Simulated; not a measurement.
# SO+ (quartet): one geometry, many settings at distance O1–S2 = 1.818 Å

What do other methods and options give for SO+ (quartet) at this geometry, and how long do they take?

Program: an electronic-structure code, Gaussian basis. Level of theory: the settings change from run to run. These are calculated values, not measurements.

29 further runs of the same task are left out: 5 for a known fault of the program, 18 that didn't finish, 6 set aside as unsound or not needed. Runs told in other sessions of the task aren't counted.

## (1) The geometry

The geometry derives from a PBE0/def2-TZVP stationary point (not a proven minimum). One bond is set to the value named and the two fragments are kept rigid.

2 atoms, charge 1, spin multiplicity 4.

Atoms are counted from 1 here; the program's logs count them from 0.

Bond lengths: O1–S2 1.818 Å.

## (2) NEVPT4(SD)(5,4)/STO-3G

in.yaml reads:

```yaml
crystal:
  periodic: [false, false, false]
  atoms:
    - {symbol: O, position_ang: [0.000000, 0.000000, 0.000000]}
    - {symbol: S, position_ang: [0.000000, 0.000000, 1.818000]}
basis:
  gaussian: {orbitals: STO-3G}
total_charge: 1
magnetization: {spin_polarized: false, initial_magnetization: 3}
correlation: {method: fic_nevpt4_sd, electrons: outside_noble_gas, active_space: {window: {electrons: 5, orbitals: 4}}}
```

Run with:

```
$ dft run in.yaml --threads 1 --pin off --events-out ev --progress --plain --max-ram 2393MiB
```

The program printed:

```text
Functional definition: HF
  name "HF"
  cite "Fock, Z. Phys. 61, 126 (1930) doi:10.1007/BF01340294"
  parent pbe
  exchange = exact_x
  correlation = 0
163 factors; integrals over basis functions are off by at most 9.3e-6 eV
mean field evaluation 1: about -12696.8532 eV, gradient 2.0e1 eV
mean field evaluation 2: about -12696.8896 eV, gradient 2.0e1 eV
mean field evaluation 4: about -12699.0305 eV, gradient 2.2e0 eV
mean field evaluation 8: about -12698.8408 eV, gradient 1.9e-1 eV
mean field evaluation 16: about -12699.4714 eV, gradient 2.0e-5 eV
mean field evaluation 32: about -12694.1730 eV, gradient 9.4e-2 eV
mean field evaluation 64: about -12699.1952 eV, gradient 6.4e-6 eV
mean field evaluation 96: about -12699.4733 eV, gradient 9.0e-3 eV
mean field evaluation 128: about -12694.0670 eV, gradient 1.6e-2 eV
mean field -12699.47135795 eV, -466.6969643938 hartree, gradient 5.5e-7 eV, S^2 3.750000; 12 other end points of the search recorded, 0 dependent functions left out
reference -12699.47135795 eV, -466.6969643938 hartree; 13, 10 occupied and 1, 4 virtual orbitals, 163 factors
state -12699.47135795 eV, -466.6969643938 hartree
state -12699.47135795 eV, -466.6969643938 hartree; corrected -12701.12874751 eV, -466.7578723366 hartree
state -12699.19523730 eV, -466.6868171472 hartree
state -12699.19523730 eV, -466.6868171472 hartree; corrected -12700.40242047 eV, -466.7311803102 hartree
state -12699.47135795 eV, -466.6969643938 hartree; corrected -12701.12874751 eV, -466.7578723366 hartree
WARN: 1 active orbitals are nearly empty or full. The corrections depend on them more than the energy does, and are more stable in an active space without them
Total energy: -12701.12874751 eV, -466.7578723366 hartree
```

Wall time 0.63 s (1 thread of Arm Neoverse V1, shared host).

From the report: 1 determinant; active occupations 2.00, 1.00, 1.00, 1.00. 

## (3) NEVPT4(SD)(3,5)/6-31G

in.yaml reads:

```yaml
crystal:
  periodic: [false, false, false]
  atoms:
    - {symbol: O, position_ang: [0.000000, 0.000000, 0.000000]}
    - {symbol: S, position_ang: [0.000000, 0.000000, 1.818000]}
basis:
  gaussian: {orbitals: 6-31G, fitting: {mean_field: def2-universal-jkfit}}
total_charge: 1
magnetization: {spin_polarized: false, initial_magnetization: 3}
correlation: {method: fic_nevpt4_sd, electrons: outside_noble_gas, active_space: {window: {electrons: 3, orbitals: 5}}}
scf: {lower_state_search: full}
```

The command is unchanged.

The program printed (excerpt; [...] marks lines left out):

```text
Functional definition: HF
  name "HF"
  cite "Fock, Z. Phys. 61, 126 (1930) doi:10.1007/BF01340294"
  parent pbe
[...]
205 factors; integrals over basis functions are off by at most 3.5e-3 eV
[...]
mean field -12839.70831904 eV, -471.8505776578 hartree, gradient 6.2e-7 eV, S^2 3.750000; 15 other end points of the search recorded, 0 dependent functions left out
reference -12839.70831904 eV, -471.8505776578 hartree; 13, 10 occupied and 9, 12 virtual orbitals, 205 factors
state -12839.71811521 eV, -471.8509376604 hartree
state -12839.71811521 eV, -471.8509376604 hartree; corrected -12843.62679605 eV, -471.9945790320 hartree
state -12839.31299167 eV, -471.8360496450 hartree
state -12839.31299167 eV, -471.8360496450 hartree; corrected -12842.74635206 eV, -471.9622233120 hartree
state -12839.71811521 eV, -471.8509376604 hartree; corrected -12843.62679605 eV, -471.9945790320 hartree
state -12839.70904713 eV, -471.8506044146 hartree
state -12839.70904713 eV, -471.8506044146 hartree; corrected -12843.44734619 eV, -471.9879843711 hartree
state -12839.71811521 eV, -471.8509376604 hartree; corrected -12843.62679605 eV, -471.9945790320 hartree
Total energy: -12843.62679605 eV, -471.9945790320 hartree
```

Run time: 2.1 s. Hardware: 1 thread of Arm Neoverse V1, shared host.

From the report: 10 determinants; active occupations 1.00, 1.00, 1.00, 0.00, 0.00.

## (4) NEVPT2(3,10)/6-31G

in.yaml reads:

```yaml
crystal:
  periodic: [false, false, false]
  atoms:
    - {symbol: O, position_ang: [0.000000, 0.000000, 0.000000]}
    - {symbol: S, position_ang: [0.000000, 0.000000, 1.818000]}
basis:
  gaussian: {orbitals: 6-31G}
total_charge: 1
magnetization: {spin_polarized: false, initial_magnetization: 3}
correlation: {method: sc_nevpt2, electrons: valence, active_space: {window: {electrons: 3, orbitals: 10}, states: [{multiplicity: 4, weights: [1, 0.5, 1]}], root: 1}}
output: {forces: true}
```

Same command.

The program printed (excerpt; [...] marks lines left out):

```text
Functional definition: HF
  name "HF"
  cite "Fock, Z. Phys. 61, 126 (1930) doi:10.1007/BF01340294"
  parent pbe
[...]
388 factors; integrals over basis functions are off by at most 5.3e-8 eV
[...]
mean field -12839.70962104 eV, -471.8506255053 hartree, gradient 4.1e-6 eV, S^2 3.750000; 8 other end points of the search recorded, 0 dependent functions left out
reference -12839.70962104 eV, -471.8506255053 hartree; 13, 10 occupied and 9, 12 virtual orbitals, 388 factors
state -12839.49344895 eV, -471.8426813278 hartree
state -12835.03524741 eV, -471.6788454431 hartree
state -12834.63073551 eV, -471.6639799048 hartree
state -12839.49344895 eV, -471.8426813278 hartree; corrected -12842.86515108 eV, -471.9665890954 hartree
state -12835.03524741 eV, -471.6788454431 hartree; corrected -12838.31713069 eV, -471.7994524291 hartree
state -12834.63073551 eV, -471.6639799048 hartree; corrected -12837.84606429 eV, -471.7821410581 hartree
[...]
Total energy: -12838.31713069 eV, -471.7994524291 hartree
Atom 0 at     0.000000     0.000000     0.000000 Å, force     0.000000     0.000000    -2.553785 eV/Å
Atom 1 at     0.000000     0.000000     1.818000 Å, force    -0.000000    -0.000000     2.553785 eV/Å
Dipole moment:     0.000000    -0.000000     0.389393 e Å
```

It took 3 s on 1 thread of Arm Neoverse V1, shared host.

From the report: 28 determinants; active occupations (of the averaged states) 1.00, 0.80, 0.60, 0.60, 0.00, 0.00, 0.00, 0.00, 0.00, 0.00.

## (5) CCSDT(Q)/B on UHF/6-31G

in.yaml reads:

```yaml
crystal:
  periodic: [false, false, false]
  atoms:
    - {symbol: O, position_ang: [0.000000, 0.000000, 0.000000]}
    - {symbol: S, position_ang: [0.000000, 0.000000, 1.818000]}
basis:
  gaussian: {orbitals: 6-31G}
total_charge: 1
magnetization: {spin_polarized: true, initial_magnetization: 3}
correlation: {method: ccsdt_q_b, electrons: outside_noble_gas}
```

Launched as before.

The program printed (excerpt; [...] marks lines left out):

```text
Functional definition: HF
  name "HF"
  cite "Fock, Z. Phys. 61, 126 (1930) doi:10.1007/BF01340294"
  parent pbe
[...]
388 factors; integrals over basis functions are off by at most 5.3e-8 eV
[...]
mean field -12839.83374068 eV, -471.8551868180 hartree, gradient 3.0e-6 eV, S^2 3.863978; 16 other end points of the search recorded, 0 dependent functions left out
determinant -12839.83374068 eV, -471.8551868180 hartree, with singles and doubles -12843.79485992 eV, -472.0007552654 hartree
determinant -12839.46171391 eV, -471.8415150866 hartree, with singles and doubles -12843.75780000 eV, -471.9993933384 hartree
determinant -12839.42585700 eV, -471.8401973694 hartree, with singles and doubles -12843.72219086 eV, -471.9980847265 hartree
determinant -12837.96843320 eV, -471.7866380327 hartree, with singles and doubles -12841.71777105 eV, -471.9244236573 hartree
[...]
determinant -12839.83374068 eV, -471.8551868180 hartree, with singles and doubles -12843.80228337 eV, -472.0010280721 hartree
determinant -12839.46171391 eV, -471.8415150866 hartree, with singles and doubles -12843.70665155 eV, -471.9975136672 hartree
determinant -12839.42585700 eV, -471.8401973694 hartree, with singles and doubles -12843.70690063 eV, -471.9975228210 hartree
6 core orbitals not correlated: weight in the atoms' cores, before any rotation towards them, 1.000 or more for the frozen orbitals, at most 0.000 for the correlated occupied ones
reference -12839.83374068 eV, -471.8551868180 hartree; 7, 4 occupied and 9, 12 virtual orbitals, 388 factors
second order -3.08340637 eV of doubles, -0.00000000 eV of singles
cycle   1  -3.30886186 eV  change   -2.3e-1 eV  update   9.7e-2
[...]
cycle  21  -4.10408792 eV  change    1.3e-7 eV  update   1.3e-6
perturbative correction -0.02382760 eV, -0.0008756480 hartree
Total energy: -12843.96165619 eV, -472.0068849151 hartree
```

It took 6.5 s on 1 thread of Arm Neoverse V1, shared host.

From the report: ⟨S²⟩ of the determinant 3.864 (pure quartet: 3.75); correlation -4.1279 eV; T1 0.070; largest double amplitude 0.16.

## (6) NEVPT2(7,5)/6-31G*

in.yaml reads:

```yaml
crystal:
  periodic: [false, false, false]
  atoms:
    - {symbol: O, position_ang: [0.000000, 0.000000, 0.000000]}
    - {symbol: S, position_ang: [0.000000, 0.000000, 1.818000]}
basis:
  gaussian: {orbitals: "6-31G*"}
total_charge: 1
magnetization: {spin_polarized: false, initial_magnetization: 3}
correlation: {method: sc_nevpt2, electrons: all, active_space: {window: {electrons: 7, orbitals: 5}}}
scf: {lower_state_search: off}
```

Same command.

The program printed (excerpt; [...] marks lines left out):

```text
Functional definition: HF
  name "HF"
  cite "Fock, Z. Phys. 61, 126 (1930) doi:10.1007/BF01340294"
  parent pbe
[...]
295 factors; integrals over basis functions are off by at most 7.5e-4 eV
[...]
mean field -12840.75999143 eV, -471.8892259053 hartree, gradient 4.4e-6 eV, S^2 3.750000; 0 other end points of the search recorded, 0 dependent functions left out
reference -12840.75999143 eV, -471.8892259053 hartree; 13, 10 occupied and 21, 24 virtual orbitals, 295 factors
state -12840.76607254 eV, -471.8894493819 hartree
state -12840.76607254 eV, -471.8894493819 hartree; corrected -12847.12248534 eV, -472.1230432437 hartree
Total energy: -12847.12248534 eV, -472.1230432437 hartree
Checks for a lower state left out: stability, starts, cluster_reference, orbital_swaps, neighbouring_geometries, increment
```

Wall time 0.36 s (1 thread of Arm Neoverse V1, shared host).

From the report: 2 determinants; active occupations 2.00, 2.00, 1.00, 1.00, 1.00.

## (7) CASSCF(5,5)/6-31G

in.yaml reads:

```yaml
crystal:
  periodic: [false, false, false]
  atoms:
    - {symbol: O, position_ang: [0.000000, 0.000000, 0.000000]}
    - {symbol: S, position_ang: [0.000000, 0.000000, 1.818000]}
basis:
  gaussian: {orbitals: 6-31G}
total_charge: 1
magnetization: {spin_polarized: false, initial_magnetization: 3}
correlation: {active_space: {window: {electrons: 5, orbitals: 5}, states: [{multiplicity: 4, weights: [1, 1, 0.5]}], root: 0}}
accuracy: high
```

Same command.

The program printed (excerpt; [...] marks lines left out):

```text
Functional definition: HF
  name "HF"
  cite "Fock, Z. Phys. 61, 126 (1930) doi:10.1007/BF01340294"
  parent pbe
[...]
399 factors; integrals over basis functions are off by at most 3.7e-9 eV
[...]
mean field -12839.70962107 eV, -471.8506255067 hartree, gradient 2.7e-8 eV, S^2 3.750000; 8 other end points of the search recorded, 0 dependent functions left out
reference -12839.70962107 eV, -471.8506255067 hartree; 13, 10 occupied and 9, 12 virtual orbitals, 399 factors
state -12839.68374542 eV, -471.8496745941 hartree
state -12839.68374542 eV, -471.8496745941 hartree
state -12837.69703029 eV, -471.7766641595 hartree
the orbitals are reached from a further start. From the first start the search ends at -12839.18294094 eV, -471.8312703689 hartree
Total energy: -12839.68374542 eV, -471.8496745941 hartree
```

It took 0.99 s on 1 thread of Arm Neoverse V1, shared host.

From the report: 25 determinants; active occupations (of the averaged states) 1.44, 1.44, 0.96, 0.96, 0.20.

(Part 1 of 2 ends here.)
